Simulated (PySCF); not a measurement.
Calculation: PBE0-D3(BJ)/def2-TZVP (PySCF).

```python
import json, numpy as np
from pyscf import gto, dft
from fastk import lowrank_exchange
atoms = """
C      0.989488     0.163380     0.380479
C     -0.151875    -0.529834    -0.347605
N     -1.430374     0.161822    -0.321972
H      0.751425     0.299462     1.439563
H      1.182555     1.151505    -0.047522
H      1.915402    -0.415789     0.317076
H      0.121895    -0.686401    -1.395780
H     -0.304189    -1.528467     0.073898
H     -1.735269     0.300647     0.634249
H     -1.339057     1.083675    -0.732387
"""
def scf(charge, spin, dm0=None):
    mol = gto.M(atom=atoms, basis='def2-tzvp', ecp={}, charge=charge, spin=spin, verbose=4, max_memory=3780)
    mf = dft.KS(mol, xc='pbe0').density_fit(auxbasis="def2-universal-jkfit")
    mf.disp = 'd3bj'
    mf.grids.level = 3
    mf.conv_tol = 1e-8
    mf.max_cycle = 60
    mf.kernel(dm0)
    if not mf.converged:
        mf = mf.newton().run(mf.mo_coeff, mf.mo_occ).undo_soscf()
    return mf
mf = scf(0, 0)
lowrank_exchange(mf)  # same exchange matrices as the stock routine, built faster for response steps
e, occ = np.ravel(mf.mo_energy), np.ravel(mf.mo_occ)
ev = 27.211386245988
occupied, empty = np.sort(e[occ > 0]) * ev, np.sort(e[occ == 0]) * ev
print("highest occupied levels (eV):", np.round(occupied[-6:], 3))
print("lowest empty levels (eV):", np.round(empty[:6], 3))
res = dict(converged=bool(mf.converged), energy=mf.e_tot, dispersion=float(mf.get_dispersion()) if mf.do_disp() else 0.0, nlc=bool(mf.do_nlc()), nao=mf.mol.nao, cycles=mf.cycles,
           occupied=occupied[-8:].tolist(), empty=empty[:8].tolist(), dipole=mf.dip_moment().tolist(), s2=float(mf.spin_square()[0]),
           mulliken=mf.mulliken_pop(verbose=3)[1].tolist(), meta_lowdin=mf.mulliken_meta(verbose=3)[1].tolist())
mf.grids = dft.gen_grid.Grids(mf.mol).set(level=1).build()  # coarser grid for the response steps
for singlet, n in ((True, 6), (False, 3)):
    td = mf.TDA(); td.singlet = singlet; td.nstates = n; td.conv_tol = 1e-4; td.kernel(); td.analyze(verbose=3)
    res["singlets" if singlet else "triplets"] = dict(e=(td.e * ev).tolist(), converged=np.ravel(td.converged).tolist(), f=td.oscillator_strength().tolist() if singlet else None)
dm = mf.make_rdm1()
res["vertical"] = []
for charge, spin in [(1, 1)]:
    ion = scf(charge, spin, np.array([dm / 2, dm / 2]) if dm.ndim == 2 else dm.sum(0))
    res["vertical"].append(dict(charge=charge, spin=spin, energy=ion.e_tot, converged=bool(ion.converged), s2=float(ion.spin_square()[0]), homo=float(np.ravel(ion.mo_energy)[np.ravel(ion.mo_occ) > 0].max() * ev)))
json.dump(res, open("result.json", "w"))
```

Output (fastk is a local helper that only speeds up exchange builds; the second block of atomic charges is the meta-Löwdin one):

```
nuclear repulsion = 83.0663819962957
number of shells = 61
number of NR pGTOs = 194
number of NR cGTOs = 135
basis = def2-tzvp
ecp = {}

******** <class 'pyscf.df.df_jk.DFRKS'> ********
method = DFRKS
initial guess = minao
damping factor = 0
level_shift factor = 0
DIIS = <class 'pyscf.scf.diis.CDIIS'>
diis_start_cycle = 1
diis_space = 8
diis_damp = 0
SCF conv_tol = 1e-08
SCF conv_tol_grad = None
SCF max_cycles = 60
direct_scf = False
XC library pyscf.dft.libxc version 7.1.2
    S. Lehtola, C. Steigemann, M. J. T. Oliveira, and M. A. L. Marques,  SoftwareX 7, 1–5 (2018)
XC functionals = pbe0
    C. Adamo and V. Barone,  J. Chem. Phys. 110, 6158 (1999)
    M. Ernzerhof and G. E. Scuseria,  J. Chem. Phys. 110, 5029 (1999)
radial grids:
    Treutler-Ahlrichs [JCP 102, 346 (1995); DOI:10.1063/1.469408] (M4) radial grids

becke partition: Becke, JCP 88, 2547 (1988); DOI:10.1063/1.454033
grids dens level: 3
symmetrized grids: False
small_rho_cutoff = 0
Initial guess from minao.
tot grids = 110800
******** <class 'pyscf.df.df.DF'> ********
auxbasis = def2-universal-jkfit
Calc dispersion correction with DFTD3.
Parameters: xc=pbe0, version=d3bj, atm=False
init E= -135.106651044409
  HOMO = -0.301820140730822  LUMO = 0.00639442334654206  gap/eV = 8.38695
cycle= 1 E= -135.026163945513  delta_E= 0.0805  |g|= 0.386  |ddm|= 1.96
  HOMO = -0.169733740786768  LUMO = 0.0552882784089661  gap/eV = 6.12316
cycle= 2 E= -135.014086386826  delta_E= 0.0121  |g|= 0.464  |ddm|= 0.832
  HOMO = -0.252677381743247  LUMO = 0.0392792565263527  gap/eV = 7.94454
cycle= 3 E= -135.062868051168  delta_E= -0.0488  |g|= 0.0401  |ddm|= 0.484
  HOMO = -0.248569114353955  LUMO = 0.0403996353251443  gap/eV = 7.86324
cycle= 4 E= -135.063122865103  delta_E= -0.000255  |g|= 0.0193  |ddm|= 0.0381
  HOMO = -0.250449307507452  LUMO = 0.0404664777643333  gap/eV = 7.91622
cycle= 5 E= -135.063201747475  delta_E= -7.89e-05  |g|= 0.00421  |ddm|= 0.014
  HOMO = -0.250414493527217  LUMO = 0.0403041737470566  gap/eV = 7.91086
cycle= 6 E= -135.063205728964  delta_E= -3.98e-06  |g|= 0.000627  |ddm|= 0.00394
  HOMO = -0.250388203578638  LUMO = 0.0403286532475491  gap/eV = 7.91081
cycle= 7 E= -135.063205812309  delta_E= -8.33e-08  |g|= 0.000238  |ddm|= 0.000569
  HOMO = -0.2503938804998  LUMO = 0.0403279120747548  gap/eV = 7.91094
cycle= 8 E= -135.06320582447  delta_E= -1.22e-08  |g|= 4.82e-05  |ddm|= 0.000171
  HOMO = -0.250394098729366  LUMO = 0.0403272222903936  gap/eV = 7.91093
cycle= 9 E= -135.06320582507  delta_E= -6e-10  |g|= 3.8e-06  |ddm|= 5.49e-05
  HOMO = -0.250392970351442  LUMO = 0.0403275947332666  gap/eV = 7.91091
Extra cycle  E= -135.063205825072  delta_E= -1.99e-12  |g|= 3.45e-06  |ddm|= 7.84e-06
converged SCF energy = -135.063205825072
highest occupied levels (eV): [-12.349 -11.547 -11.472 -10.121  -9.451  -6.814]
lowest empty levels (eV): [1.097 2.241 2.48  2.65  3.464 3.713]
Calc dispersion correction with DFTD3.
Parameters: xc=pbe0, version=d3bj, atm=False
Dipole moment(X, Y, Z, Debye):  0.85272,  0.74411,  0.67358
 ** Mulliken atomic charges  **
charge of    0C =     -0.36464
charge of    1C =     -0.09675
charge of    2N =     -0.50023
charge of    3H =      0.10784
charge of    4H =      0.10787
charge of    5H =      0.11151
charge of    6H =      0.10739
charge of    7H =      0.10738
charge of    8H =      0.20982
charge of    9H =      0.20981
 ** Mulliken atomic charges  **
charge of    0C =     -0.35905
charge of    1C =     -0.09560
charge of    2N =     -0.51907
charge of    3H =      0.10716
charge of    4H =      0.10716
charge of    5H =      0.11297
charge of    6H =      0.10968
charge of    7H =      0.10968
charge of    8H =      0.21354
charge of    9H =      0.21353
tot grids = 32784

******** <class 'pyscf.tdscf.rks.TDA'> for <class 'pyscf.df.df_jk.DFRKS'> ********
nstates = 6 singlet
deg_eia_thresh = 1.000e-03
wfnsym = None
conv_tol = 0.0001
eigh lindep = 1e-12
eigh level_shift = 0
eigh max_cycle = 100

Excitation energies (eV)
[6.45101366 7.77843622 7.78761469 8.27006968 9.1079412  9.12946431]

** Singlet excitation energies and oscillator strengths **
Excited State   1:      6.45101 eV    192.19 nm  f=0.0237
Excited State   2:      7.77844 eV    159.39 nm  f=0.0315
Excited State   3:      7.78761 eV    159.21 nm  f=0.0204
Excited State   4:      8.27007 eV    149.92 nm  f=0.0268
Excited State   5:      9.10794 eV    136.13 nm  f=0.0539
Excited State   6:      9.12946 eV    135.81 nm  f=0.0001

******** <class 'pyscf.tdscf.rks.TDA'> for <class 'pyscf.df.df_jk.DFRKS'> ********
nstates = 3 triplet
deg_eia_thresh = 1.000e-03
wfnsym = None
conv_tol = 0.0001
eigh lindep = 1e-12
eigh level_shift = 0
eigh max_cycle = 100

Excitation energies (eV)
[6.09095444 7.48593867 7.5009547 ]

** Triplet excitation energies and oscillator strengths **
Excited State   1:      6.09095 eV    203.55 nm  f=0.0000
Excited State   2:      7.48594 eV    165.62 nm  f=0.0000
Excited State   3:      7.50095 eV    165.29 nm  f=0.0000

nuclear repulsion = 83.0663819962957
number of shells = 61
number of NR pGTOs = 194
number of NR cGTOs = 135
basis = def2-tzvp
ecp = {}

******** <class 'pyscf.df.df_jk.DFUKS'> ********
method = DFUKS
initial guess = minao
damping factor = 0
level_shift factor = 0
DIIS = <class 'pyscf.scf.diis.CDIIS'>
diis_start_cycle = 1
diis_space = 8
diis_damp = 0
SCF conv_tol = 1e-08
SCF conv_tol_grad = None
SCF max_cycles = 60
direct_scf = False
number electrons alpha = 13  beta = 12
XC library pyscf.dft.libxc version 7.1.2
    S. Lehtola, C. Steigemann, M. J. T. Oliveira, and M. A. L. Marques,  SoftwareX 7, 1–5 (2018)
XC functionals = pbe0
    C. Adamo and V. Barone,  J. Chem. Phys. 110, 6158 (1999)
    M. Ernzerhof and G. E. Scuseria,  J. Chem. Phys. 110, 5029 (1999)
radial grids:
    Treutler-Ahlrichs [JCP 102, 346 (1995); DOI:10.1063/1.469408] (M4) radial grids

becke partition: Becke, JCP 88, 2547 (1988); DOI:10.1063/1.454033
grids dens level: 3
symmetrized grids: False
small_rho_cutoff = 0
tot grids = 110800
******** <class 'pyscf.df.df.DF'> ********
auxbasis = def2-universal-jkfit
Calc dispersion correction with DFTD3.
Parameters: xc=pbe0, version=d3bj, atm=False
init E= -135.063205825072
  alpha nocc = 13  HOMO = -0.250394183646087  LUMO = 0.0403273537023274
  beta  nocc = 12  HOMO = -0.347300950347974  LUMO = -0.250394183646087

WARN: HOMO -0.250394183646087 >= LUMO -0.250394183646087

cycle= 1 E= -134.643483627361  delta_E= 0.42  |g|= 0.374  |ddm|= 0.571
  alpha nocc = 13  HOMO = -0.600101830673956  LUMO = -0.219658222605965
  beta  nocc = 12  HOMO = -0.598099457906344  LUMO = -0.569944930674173
  HOMO = -0.598099457906  LUMO = -0.569944930674  gap/eV = 0.76612
cycle= 2 E= -134.564726161178  delta_E= 0.0788  |g|= 0.602  |ddm|= 0.593
  alpha nocc = 13  HOMO = -0.604050558171132  LUMO = -0.175517872270806
  beta  nocc = 12  HOMO = -0.600722554262784  LUMO = -0.460464668782429
  HOMO = -0.600722554263  LUMO = -0.460464668782  gap/eV = 3.81661
cycle= 3 E= -134.716576647923  delta_E= -0.152  |g|= 0.0956  |ddm|= 0.305
  alpha nocc = 13  HOMO = -0.578902355718643  LUMO = -0.169398540959605
  beta  nocc = 12  HOMO = -0.576278033226215  LUMO = -0.438636234915073
  HOMO = -0.576278033226  LUMO = -0.438636234915  gap/eV = 3.74542
cycle= 4 E= -134.720482365198  delta_E= -0.00391  |g|= 0.0315  |ddm|= 0.0688
  alpha nocc = 13  HOMO = -0.580302118651296  LUMO = -0.167949898051397
  beta  nocc = 12  HOMO = -0.578093701202942  LUMO = -0.431025041129544
  HOMO = -0.578093701203  LUMO = -0.43102504113  gap/eV = 4.00194
cycle= 5 E= -134.721142662131  delta_E= -0.00066  |g|= 0.00872  |ddm|= 0.0263
  alpha nocc = 13  HOMO = -0.579542625729079  LUMO = -0.168635285593631
  beta  nocc = 12  HOMO = -0.577503900376692  LUMO = -0.430699340198899
  HOMO = -0.577503900377  LUMO = -0.430699340199  gap/eV = 3.99476
cycle= 6 E= -134.721199393767  delta_E= -5.67e-05  |g|= 0.00295  |ddm|= 0.00923
  alpha nocc = 13  HOMO = -0.579253290530704  LUMO = -0.169014178222319
  beta  nocc = 12  HOMO = -0.57727095414529  LUMO = -0.430720378002228
  HOMO = -0.577270954145  LUMO = -0.430720378002  gap/eV = 3.98784
cycle= 7 E= -134.721206472051  delta_E= -7.08e-06  |g|= 0.00118  |ddm|= 0.00348
  alpha nocc = 13  HOMO = -0.579195128282533  LUMO = -0.169073211497686
  beta  nocc = 12  HOMO = -0.57722587734061  LUMO = -0.430683995121164
  HOMO = -0.577225877341  LUMO = -0.430683995121  gap/eV = 3.98761
cycle= 8 E= -134.721207515357  delta_E= -1.04e-06  |g|= 0.000344  |ddm|= 0.00125
  alpha nocc = 13  HOMO = -0.579154005241363  LUMO = -0.169079021905155
  beta  nocc = 12  HOMO = -0.577189798071693  LUMO = -0.43067635071759
  HOMO = -0.577189798072  LUMO = -0.430676350718  gap/eV = 3.98683
cycle= 9 E= -134.721207617761  delta_E= -1.02e-07  |g|= 7.86e-05  |ddm|= 0.000446
  alpha nocc = 13  HOMO = -0.579144845978106  LUMO = -0.169086132204619
  beta  nocc = 12  HOMO = -0.577182267348721  LUMO = -0.430674050021722
  HOMO = -0.577182267349  LUMO = -0.430674050022  gap/eV = 3.98669
cycle= 10 E= -134.721207624397  delta_E= -6.64e-09  |g|= 2.12e-05  |ddm|= 0.000121
  alpha nocc = 13  HOMO = -0.579146768709307  LUMO = -0.169083811111541
  beta  nocc = 12  HOMO = -0.577184610141495  LUMO = -0.430674404514008
  HOMO = -0.577184610141  LUMO = -0.430674404514  gap/eV = 3.98675
Extra cycle  E= -134.721207625054  delta_E= -6.56e-10  |g|= 1.38e-05  |ddm|= 3.49e-05
converged SCF energy = -134.721207625054  <S^2> = 0.75464058  2S+1 = 2.0046352
```

Cost: roughly 80 core-seconds.
